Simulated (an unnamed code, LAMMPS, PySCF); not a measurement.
## Bulk modulus of rock-salt MgO: levels of theory against measurement

Reference value: 170 GPa (measured, 0 K value with the zero-point phonon effect removed; as tabulated in Mejia-Rodriguez and Trickey (2018), arXiv:1807.09216).

```tsv
level (code)	value (GPa)	cell (Å³/atom)
ionic model catlow1992 (shell model, LAMMPS)	211	9.54
PBE (unnamed code)	…	9.62
PBE-D3(BJ) (unnamed code)	159	9.31
r²SCAN (unnamed code)	…	9.29
Hartree–Fock (unnamed code)	182	9.15
MP2 (PySCF)	152 ± 5	9.57
CCSD (PySCF)	160 ± 5	9.43
```

Task: Complete the blanks.

Result: 
- PBE (unnamed code), value (GPa): 149
- r²SCAN (unnamed code), value (GPa): 167

Errors against the reference: ionic model catlow1992 +24 %, PBE -12.4 %, PBE-D3(BJ) -6.5 %, r²SCAN -1.8 %, Hartree–Fock +7.1 %, MP2 -10.6 %, CCSD -5.9 %.

By the printed values r²SCAN (-1.8 %) is the nearest, and of all levels shown the ionic model catlow1992 (+24 %) misses by most. Within 15 %: PBE, PBE-D3(BJ), r²SCAN, Hartree–Fock, MP2, CCSD.

A ± on a computed value is a rough bar: the spread of its extrapolation, a floor set from checks against published values, or a statistical error. Each level is taken at its own relaxed cell. Cutoffs and k meshes differ between the levels. The unnamed code's density-functional and Hartree–Fock values are scalar-relativistic unless marked +SOC, with PAW data made under PBE.

Empirical potentials (ionic model catlow1992) are fitted to chosen data: where that held the value shown, agreement is built in, and what lay outside the fit can be far off.

Differences are worked out from the printed values.
